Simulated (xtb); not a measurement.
xtb input (GFN2-xTB):

```bash
xtb mol.xyz --gfn 2 --sp --chrg 1 --uhf 1
```
mol.xyz:
```
4

O     -0.02442974     0.65299425     0.02901803
O      0.02442974    -0.65299425    -0.02901803
H      0.92959641     0.94278890    -0.02174973
H     -0.92959641    -0.94278890     0.02174973
```

Output:

```
-----------------------------------------------------------
     |                   =====================                   |
     |                           x T B                           |
     |                   =====================                   |
     |                         S. Grimme                         |
     |          Mulliken Center for Theoretical Chemistry        |
     |                    University of Bonn                     |
      -----------------------------------------------------------

   xtb is free software: you can redistribute it and/or modify it under
   the terms of the GNU Lesser General Public License as published by
   the Free Software Foundation, either version 3 of the License, or
   (at your option) any later version.

   xtb is distributed in the hope that it will be useful,
   but WITHOUT ANY WARRANTY; without even the implied warranty of
   MERCHANTABILITY or FITNESS FOR A PARTICULAR PURPOSE.  See the
   GNU Lesser General Public License for more details.

   Cite this work as:
   * C. Bannwarth, E. Caldeweyher, S. Ehlert, A. Hansen, P. Pracht,
     J. Seibert, S. Spicher, S. Grimme, WIREs Comput. Mol. Sci., 2020, 11,
     e01493. DOI: 10.1002/wcms.1493

   for GFN2-xTB:
   * C. Bannwarth, S. Ehlert and S. Grimme., J. Chem. Theory Comput., 2019,
     15, 1652-1671. DOI: 10.1021/acs.jctc.8b01176
   for GFN1-xTB:
   * S. Grimme, C. Bannwarth, P. Shushkov, J. Chem. Theory Comput., 2017,
     13, 1989-2009. DOI: 10.1021/acs.jctc.7b00118
   for GFN0-xTB:
   * P. Pracht, E. Caldeweyher, S. Ehlert, S. Grimme, ChemRxiv, 2019, preprint.
     DOI: 10.26434/chemrxiv.8326202.v1
   for GFN-FF:
   * S. Spicher and S. Grimme, Angew. Chem. Int. Ed., 2020, 59, 15665-15673.
     DOI: 10.1002/anie.202004239

   for ALPB and GBSA implicit solvation:
   * S. Ehlert, M. Stahn, S. Spicher, S. Grimme, J. Chem. Theory Comput.,
     2021, 17, 4250-4261. DOI: 10.1021/acs.jctc.1c00471

   for ddCOSMO and CPCM-X implicit solvation:
   * M. Stahn, S. Ehlert, S. Grimme, J. Phys. Chem. A,
     2023, XX, XXXX-XXXX. DOI: 10.1021/acs.jpca.3c04382

   for DFT-D4:
   * E. Caldeweyher, C. Bannwarth and S. Grimme, J. Chem. Phys., 2017,
     147, 034112. DOI: 10.1063/1.4993215
   * E. Caldeweyher, S. Ehlert, A. Hansen, H. Neugebauer, S. Spicher,
     C. Bannwarth and S. Grimme, J. Chem. Phys., 2019, 150, 154122.
     DOI: 10.1063/1.5090222
   * E. Caldeweyher, J.-M. Mewes, S. Ehlert and S. Grimme, Phys. Chem. Chem. Phys.
     2020, 22, 8499-8512. DOI: 10.1039/D0CP00502A

   for sTDA-xTB:
   * S. Grimme and C. Bannwarth, J. Chem. Phys., 2016, 145, 054103.
     DOI: 10.1063/1.4959605

   in the mass-spec context:
   * V. Asgeirsson, C. Bauer and S. Grimme, Chem. Sci., 2017, 8, 4879.
     DOI: 10.1039/c7sc00601b
   * J. Koopman and S. Grimme, ACS Omega 2019, 4, 12, 15120-15133.
     DOI: 10.1021/acsomega.9b02011

   for metadynamics refer to:
   * S. Grimme, J. Chem. Theory Comput., 2019, 155, 2847-2862
     DOI: 10.1021/acs.jctc.9b00143

   for SPH calculations refer to:
   * S. Spicher and S. Grimme, J. Chem. Theory Comput., 2021, 17, 1701-1714
     DOI: 10.1021/acs.jctc.0c01306

   for ONIOM refer to:
   * C. Plett, A. Katbashev, S. Ehlert, S. Grimme, M. Bursch,
     Phys. Chem. Chem. Phys., 2023, 25, 17860-17868. DOI: 10.1039/D3CP02178E

   for DIPRO refer to:
   * J. Kohn, N. Gildemeister, S. Grimme, D. Fazzi, A. Hansen,
     J. Chem. Phys., 2023, just accepted.

   for PTB refer to:
   * S. Grimme, M. Mueller, A. Hansen, J. Chem. Phys., 2023, 158, 124111.
     DOI: 10.1063/5.0137838

   with help from (in alphabetical order)
   P. Atkinson, C. Bannwarth, F. Bohle, G. Brandenburg, E. Caldeweyher
   M. Checinski, S. Dohm, S. Ehlert, S. Ehrlich, I. Gerasimov, C. Hölzer
   A. Katbashev, J. Kohn, J. Koopman, C. Lavigne, S. Lehtola, F. März, M. Müller,
   F. Musil, H. Neugebauer, J. Pisarek, C. Plett, P. Pracht, F. Pultar,
   J. Seibert, P. Shushkov, S. Spicher, M. Stahn, M. Steiner, T. Strunk,
   J. Stückrath, T. Rose, and J. Unsleber

   ID    Z sym.   atoms
    1    8 O      1, 2
    2    1 H      3, 4

           -------------------------------------------------
          |                Calculation Setup                |
           -------------------------------------------------

           -------------------------------------------------
          |                 G F N 2 - x T B                 |
           -------------------------------------------------

        Reference                      10.1021/acs.jctc.8b01176
      * Hamiltonian:
        H0-scaling (s, p, d)           1.850000    2.230000    2.230000
        zeta-weighting                 0.500000
      * Dispersion:
        s8                             2.700000
        a1                             0.520000
        a2                             5.000000
        s9                             5.000000
      * Repulsion:
        kExp                           1.500000    1.000000
        rExp                           1.000000
      * Coulomb:
        alpha                          2.000000
        third order                    shell-resolved
        anisotropic                    true
        a3                             3.000000
        a5                             4.000000
        cn-shift                       1.200000
        cn-exp                         4.000000
        max-rad                        5.000000

          ...................................................
          :                      SETUP                      :
          :.................................................:
          :  # basis functions                  10          :
          :  # atomic orbitals                  10          :
          :  # shells                            6          :
          :  # electrons                        13          :
          :  max. iterations                   250          :
          :  Hamiltonian                  GFN2-xTB          :
          :  restarted?                      false          :
          :  GBSA solvation                  false          :
          :  PC potential                    false          :
          :  electronic temp.          300.0000000     K    :
          :  accuracy                    1.0000000          :
          :  -> integral cutoff          0.2500000E+02      :
          :  -> integral neglect         0.1000000E-07      :
          :  -> SCF convergence          0.1000000E-05 Eh   :
          :  -> wf. convergence          0.1000000E-03 e    :
          :  Broyden damping             0.4000000          :
          :  net charge                          1          :
          :  unpaired electrons                  1          :
          ...................................................

 iter      E             dE          RMSdq      gap      omega  full diag
   1     -8.4854729 -0.848547E+01  0.447E+00   10.53       0.0  T
   2     -8.4856369 -0.163984E-03  0.270E+00   10.56       1.0  T
   3     -8.4857531 -0.116176E-03  0.111E-01   10.60       1.0  T
   4     -8.4857542 -0.119316E-05  0.390E-02   10.61       1.3  T
   5     -8.4857545 -0.204929E-06  0.465E-03   10.61      10.7  T
   6     -8.4857545 -0.267196E-08  0.518E-04   10.61      96.6  T
   7     -8.4857545 -0.213728E-09  0.109E-04   10.61     459.2  T

   *** convergence criteria satisfied after 7 iterations ***

         #    Occupation            Energy/Eh            Energy/eV
      -------------------------------------------------------------
         1        2.0000           -1.1144884             -30.3268
         2        2.0000           -1.0404257             -28.3114
         3        2.0000           -0.9869268             -26.8556
         4        2.0000           -0.9566422             -26.0316
         5        2.0000           -0.9366017             -25.4862
         6        2.0000           -0.8453414             -23.0029
         7        1.0000           -0.7648208             -20.8118 (HOMO)
         8                         -0.3749893             -10.2040 (LUMO)
         9                         -0.2252431              -6.1292
        10                         -0.1910554              -5.1989
      -------------------------------------------------------------
                  HL-Gap            0.3898315 Eh           10.6079 eV
             Fermi-level           -0.6874931 Eh          -18.7076 eV

 SCC (total)                   0 d,  0 h,  0 min,  0.002 sec
 SCC setup                      ...        0 min,  0.000 sec (  5.329%)
 Dispersion                     ...        0 min,  0.000 sec (  1.335%)
 classical contributions        ...        0 min,  0.000 sec (  0.743%)
 integral evaluation            ...        0 min,  0.000 sec (  8.912%)
 iterations                     ...        0 min,  0.001 sec ( 55.962%)
 molecular gradient             ...        0 min,  0.000 sec ( 20.818%)
 printout                       ...        0 min,  0.000 sec (  6.206%)

         :::::::::::::::::::::::::::::::::::::::::::::::::::::
         ::                     SUMMARY                     ::
         :::::::::::::::::::::::::::::::::::::::::::::::::::::
         :: total energy              -8.459481859341 Eh    ::
         :: gradient norm              0.034963334903 Eh/a0 ::
         :: HOMO-LUMO gap             10.607856225019 eV    ::
         ::.................................................::
         :: SCC energy                -8.485754456532 Eh    ::
         :: -> isotropic ES            0.145247686487 Eh    ::
         :: -> anisotropic ES         -0.000683145775 Eh    ::
         :: -> anisotropic XC         -0.006981258549 Eh    ::
         :: -> dispersion             -0.000322504440 Eh    ::
         :: repulsion energy           0.026272597191 Eh    ::
         :: add. restraining           0.000000000000 Eh    ::
         :: total charge               1.000000000000 e     ::
         :::::::::::::::::::::::::::::::::::::::::::::::::::::

           -------------------------------------------------
          |                Property Printout                |
           -------------------------------------------------

    * Orbital Energies and Occupations

         #    Occupation            Energy/Eh            Energy/eV
      -------------------------------------------------------------
         1        2.0000           -1.1144884             -30.3268
         2        2.0000           -1.0404257             -28.3114
         3        2.0000           -0.9869268             -26.8556
         4        2.0000           -0.9566422             -26.0316
         5        2.0000           -0.9366017             -25.4862
         6        2.0000           -0.8453414             -23.0029
         7        1.0000           -0.7648208             -20.8118 (HOMO)
         8                         -0.3749893             -10.2040 (LUMO)
         9                         -0.2252431              -6.1292
        10                         -0.1910554              -5.1989
      -------------------------------------------------------------
                  HL-Gap            0.3898315 Eh           10.6079 eV
             Fermi-level           -0.6874931 Eh          -18.7076 eV

     #   Z          covCN         q      C6AA      α(0)
     1   8 O        1.771     0.040    13.964     5.046
     2   8 O        1.771     0.040    13.964     5.046
     3   1 H        0.800     0.460     0.389     0.980
     4   1 H        0.800     0.460     0.389     0.980

 Mol. C6AA /au·bohr⁶  :         75.713537
 Mol. C8AA /au·bohr⁸  :       1431.861792
 Mol. α(0) /au        :         12.052103

Wiberg/Mayer (AO) data.
largest (>0.10) Wiberg bond orders for each atom

 ---------------------------------------------------------------------------
     #   Z sym  total        # sym  WBO       # sym  WBO       # sym  WBO
 ---------------------------------------------------------------------------
Note: The following floating-point exceptions are signalling: IEEE_DENORMAL
normal termination of xtb
     1   8 O    2.289 --     2 O    1.510     3 H    0.777
     2   8 O    2.289 --     1 O    1.510     4 H    0.777
     3   1 H    0.789 --     1 O    0.777
     4   1 H    0.789 --     2 O    0.777
 ---------------------------------------------------------------------------

Topologies differ in total number of bonds
Writing topology from bond orders to xtbtopo.mol

molecular dipole:
                 x           y           z       tot (Debye)
 q only:        0.000      -0.000      -0.000
   full:        0.000      -0.000      -0.000       0.000
molecular quadrupole (traceless):
                xx          xy          yy          xz          yz          zz
 q only:        1.316       4.310       1.621      -0.100      -0.093      -2.938
  q+dip:        2.599       5.381       0.161      -0.128      -0.232      -2.760
   full:        2.022       5.331       0.585      -0.081      -0.218      -2.607

           -------------------------------------------------
          | TOTAL ENERGY               -8.459481859341 Eh   |
          | GRADIENT NORM               0.034963334903 Eh/α |
          | HOMO-LUMO GAP              10.607856225019 eV   |
           -------------------------------------------------

------------------------------------------------------------------------
------------------------------------------------------------------------
 total:
 SCF:
```
